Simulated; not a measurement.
# H₂Cl (doublet): from Hartree-Fock to the top rungs at distance Cl1–H2 along a hydrogen transfer = 1.569 Å, cc-pVDZ, part 2 of 2

Gaussian basis; cc-pVDZ, core rule «outside noble gas», up to 5 orbitals frozen. The steps go on from the part before.

## 14. CASSCF and MRCISD+Q, 9 electrons in 6 orbitals

Contents of in.yaml:

```yaml
crystal:
  periodic: [false, false, false]
  atoms:
    - {symbol: Cl, position_ang: [0.000000, 0.000000, -1.294333]}
    - {symbol: H, position_ang: [0.000000, 0.000000, 0.274667]}
    - {symbol: H, position_ang: [0.000000, 0.000000, 1.019667]}
basis:
  gaussian: {orbitals: cc-pVDZ}
magnetization: {spin_polarized: false, initial_magnetization: 1}
correlation: {method: fic_mrcisd_q, electrons: outside_noble_gas, active_space: {window: {electrons: 9, orbitals: 6}, shells: [{species: Cl, l: s, shell: 3}, {species: Cl, l: p, shell: 3}, {species: H, l: s, shell: 1}]}}
```

Started as:

```
> dft run in.yaml --threads 1 --pin off --events-out ev --progress --plain --max-ram 3968MiB --backend cpu
```

Output (excerpt; [...] marks lines left out):

```text
Functional definition: HF
  name "HF"
  cite "Fock, Z. Phys. 61, 126 (1930) doi:10.1007/BF01340294"
  parent pbe
[...]
470 factors; integrals over basis functions are off by at most 1.6e-7 eV
[...]
mean field -12532.44361563 eV, -460.5588080789 hartree, gradient 2.6e-6 eV, S^2 0.750000; 5 other end points of the search recorded, 0 dependent functions left out
reference -12532.44361563 eV, -460.5588080789 hartree; 10, 9 occupied and 18, 19 virtual orbitals, 470 factors
state -12533.08222855 eV, -460.5822766710 hartree
contracted CI cycle   1: correlation 0.00000000 eV, 0.0000000000 hartree, residual 1.75e1 eV
contracted CI cycle   2: correlation -3.98349503 eV, -0.1463907423 hartree, residual 2.78e0 eV
contracted CI cycle   3: correlation -4.09550555 eV, -0.1505070531 hartree, residual 5.78e-1 eV
contracted CI cycle   4: correlation -4.10062415 eV, -0.1506951581 hartree, residual 1.13e-1 eV
contracted CI cycle   5: correlation -4.10080742 eV, -0.1507018929 hartree, residual 2.16e-2 eV
contracted CI cycle   6: correlation -4.10081367 eV, -0.1507021227 hartree, residual 4.34e-3 eV
contracted CI cycle   7: correlation -4.10081391 eV, -0.1507021316 hartree, residual 9.01e-4 eV
state -12533.08222855 eV, -460.5822766710 hartree; corrected -12537.42297547 eV, -460.7417961781 hartree
Total energy: -12537.42297547 eV, -460.7417961781 hartree
Checks for a lower state left out: starts, orbital_swaps
```

Run time: 0.67 s. Hardware: 1 thread of AMD EPYC 7R13, shared host.

From the report: 32 determinants; active occupations 2.00, 2.00, 2.00, 1.97, 1.00, 0.03.

## 15. CASSCF and NEVPT2, 9 electrons in 6 orbitals

Contents of in.yaml:

```yaml
crystal:
  periodic: [false, false, false]
  atoms:
    - {symbol: Cl, position_ang: [0.000000, 0.000000, -1.294333]}
    - {symbol: H, position_ang: [0.000000, 0.000000, 0.274667]}
    - {symbol: H, position_ang: [0.000000, 0.000000, 1.019667]}
basis:
  gaussian: {orbitals: cc-pVDZ}
magnetization: {spin_polarized: false, initial_magnetization: 1}
correlation: {method: sc_nevpt2, electrons: outside_noble_gas, active_space: {window: {electrons: 9, orbitals: 6}, shells: [{species: Cl, l: s, shell: 3}, {species: Cl, l: p, shell: 3}, {species: H, l: s, shell: 1}]}}
```

Same command.

Output:

```text
Functional definition: HF
  name "HF"
  cite "Fock, Z. Phys. 61, 126 (1930) doi:10.1007/BF01340294"
  parent pbe
  exchange = exact_x
  correlation = 0
470 factors; integrals over basis functions are off by at most 1.6e-7 eV
mean field evaluation 1: about -12531.8639 eV, gradient 8.4e0 eV
mean field evaluation 2: about -12531.8643 eV, gradient 8.4e0 eV
mean field evaluation 4: about -12532.4045 eV, gradient 1.1e0 eV
mean field evaluation 8: about -12532.4436 eV, gradient 3.3e-3 eV
mean field evaluation 16: about -12532.3374 eV, gradient 1.8e0 eV
mean field evaluation 32: about -12531.3233 eV, gradient 9.0e-6 eV
mean field -12532.44361563 eV, -460.5588080789 hartree, gradient 2.6e-6 eV, S^2 0.750000; 5 other end points of the search recorded, 0 dependent functions left out
reference -12532.44361563 eV, -460.5588080789 hartree; 10, 9 occupied and 18, 19 virtual orbitals, 470 factors
state -12533.08222855 eV, -460.5822766710 hartree
state -12533.08222855 eV, -460.5822766710 hartree; corrected -12536.41311380 eV, -460.7046844462 hartree
Total energy: -12536.41311380 eV, -460.7046844462 hartree
Checks for a lower state left out: starts, orbital_swaps
```

It took 0.33 s on 1 thread of AMD EPYC 7R13, shared host.

From the report: 32 determinants; active occupations 2.00, 2.00, 2.00, 1.97, 1.00, 0.03.

## 16. Full CI

Contents of in.yaml:

```yaml
crystal:
  periodic: [false, false, false]
  atoms:
    - {symbol: Cl, position_ang: [0.000000, 0.000000, -1.294333]}
    - {symbol: H, position_ang: [0.000000, 0.000000, 0.274667]}
    - {symbol: H, position_ang: [0.000000, 0.000000, 1.019667]}
basis:
  gaussian: {orbitals: cc-pVDZ}
magnetization: {spin_polarized: false, initial_magnetization: 1}
correlation: {method: fci, electrons: outside_noble_gas}
```

Started as:

```
> dft run in.yaml --threads 2 --pin off --events-out ev --progress --plain --max-ram 23808MiB --backend cuda --devices 0, --max-vram 18GiB
```

Output:

```text
Functional definition: HF
  name "HF"
  cite "Fock, Z. Phys. 61, 126 (1930) doi:10.1007/BF01340294"
  parent pbe
  exchange = exact_x
  correlation = 0
470 factors; integrals over basis functions are off by at most 1.6e-7 eV
mean field evaluation 1: about -12531.8639 eV, gradient 8.4e0 eV
mean field evaluation 2: about -12531.8643 eV, gradient 8.4e0 eV
mean field evaluation 4: about -12532.4044 eV, gradient 1.1e0 eV
mean field evaluation 8: about -12532.4436 eV, gradient 3.3e-3 eV
mean field evaluation 16: about -12532.3373 eV, gradient 1.8e0 eV
mean field evaluation 32: about -12531.3233 eV, gradient 9.0e-6 eV
mean field -12532.44361563 eV, -460.5588080789 hartree, gradient 2.6e-6 eV, S^2 0.750000; 5 other end points of the search recorded, 0 dependent functions left out
5 core orbitals not correlated: weight in the atoms' cores, before any rotation towards them, 1.000 or more for the frozen orbitals, at most 0.000 for the correlated occupied ones
reference -12532.44361563 eV, -460.5588080789 hartree; 5, 4 occupied and 18, 19 virtual orbitals, 470 factors
state -12537.42193483 eV, -460.7417579351 hartree
Total energy: -12537.42193483 eV, -460.7417579351 hartree
```

Wall time 8 s (1 × H100 (card shared with other runs) with 2 threads of AMD EPYC 7R13, shared host); peak host memory 0.84 GiB.

From the report: 74,488,220 determinants, symmetry A1.

## 17. How many determinants matter

Natural occupations of the FCI state about the gap (report; correlated orbitals 1 to 10): 1.978, 1.964, 1.964, 1.957, 0.998, 0.028, 0.014, 0.014, 0.014, 0.014. The count of effectively unpaired electrons, Σ n²(2 − n)², is 1.03; a single determinant of this spin has 1.

## 18. All levels against the top one

The yardstick is full CI for this spin, exact in this basis with these frozen cores. Rows without a time come out of other runs: HF, MP2 and CCSD of CCSD(T), CCSDT of CCSDT(Q), CASSCF and MRCISD of the multireference runs.

Differences are taken before rounding.

```tsv
method	energy from the lowest RHF (kcal/mol)	from FCI (kcal/mol)	time
RHF	0.00	+114.80	
UHF	-4.98	+109.82	
RMP2	-98.81	+15.99	
UMP2	-98.39	+16.41	
CISD	-107.63	+7.17	0.6 s
RCCSD	-112.94	+1.86	
UCCSD	-113.01	+1.79	
RCCSD(T)	-114.45	+0.35	0.7 s
UCCSD(T)	-114.45	+0.35	0.64 s
BCCD(T)	-114.44	+0.36	0.85 s
RCCSDT	-114.66	+0.15	
UCCSDT	-114.66	+0.14	
CISDTQ	-114.62	+0.18	2.6 s (GPU)
RCCSDT(Q)	-114.79	+0.01	4.3 s
UCCSDT(Q)	-114.80	+0.01	3.6 s
RCCSDTQ	-114.80	0.00	9.5 s (GPU)
UCCSDTQ	-114.81	0.00	10 s (GPU)
CASSCF pair	-13.60	+101.20	
NEVPT2 pair	-100.24	+14.56	0.42 s
CASSCF valence	-14.73	+100.08	
NEVPT2 valence	-91.54	+23.26	0.33 s
MRCISD valence	-109.29	+5.51	
MRCISD+Q valence	-114.83	-0.02	0.67 s
FCI	-114.80	0	8 s (GPU)
```

Some runs used a GPU and others CPU threads alone; cost is compared among the CPU runs only.

Among the levels timed on like hardware, those that no quicker one beats, quickest first: NEVPT2 valence (0.33 s, +23.26 kcal/mol); NEVPT2 pair (0.42 s, +14.56 kcal/mol); CISD (0.6 s, +7.17 kcal/mol); UCCSD(T) (0.64 s, +0.35 kcal/mol); MRCISD+Q valence (0.67 s, -0.02 kcal/mol); UCCSDT(Q) (3.6 s, +0.01 kcal/mol). Runs this short are mostly start-up, so their order is noise.

Not comparable, so not listed: CASSCF and MRCISD+Q, 3 electrons in 3 orbitals (they don't share determinant, frozen orbitals or solution with the rows shown, or repeat one).

## 19. Results

What follows sums up all 2 parts.

| quantity | value |
| --- | --- |
| FCI below the RHF energy | -4.9783 eV |
| RMP2 from FCI | +15.99 kcal/mol |
| UMP2 from FCI | +16.41 kcal/mol |
| RCCSD from FCI | +1.86 kcal/mol |
| RCCSD(T) from FCI | +0.35 kcal/mol |
| UCCSD(T) from FCI | +0.35 kcal/mol |
| RCCSDT(Q) from FCI | +0.01 kcal/mol |
| UCCSDT(Q) from FCI | +0.01 kcal/mol |
| NEVPT2 pair from FCI | +14.56 kcal/mol |
| NEVPT2 valence from FCI | +23.26 kcal/mol |
| MRCISD+Q valence from FCI | -0.02 kcal/mol |
| levels within 1 kcal/mol (43 meV) | RCCSD(T), UCCSD(T), BCCD(T), RCCSDT, UCCSDT, CISDTQ, RCCSDT(Q), UCCSDT(Q), RCCSDTQ, UCCSDTQ, MRCISD+Q valence |
| T1 diagnostic | 0.021 |
| effectively unpaired electrons | 1.03 |

**Reading.** RCCSD(T) lands +0.35 kcal/mol from the yardstick (0.3 % of the correlation energy). One determinant dominates. Of the multireference levels listed MRCISD+Q valence comes nearest in total energy (-0.02 kcal/mol), which doesn't show that its space is the better one. These misses are within one basis, not against nature; the frozen cores of restricted and unrestricted runs differ, which can shift their rows.
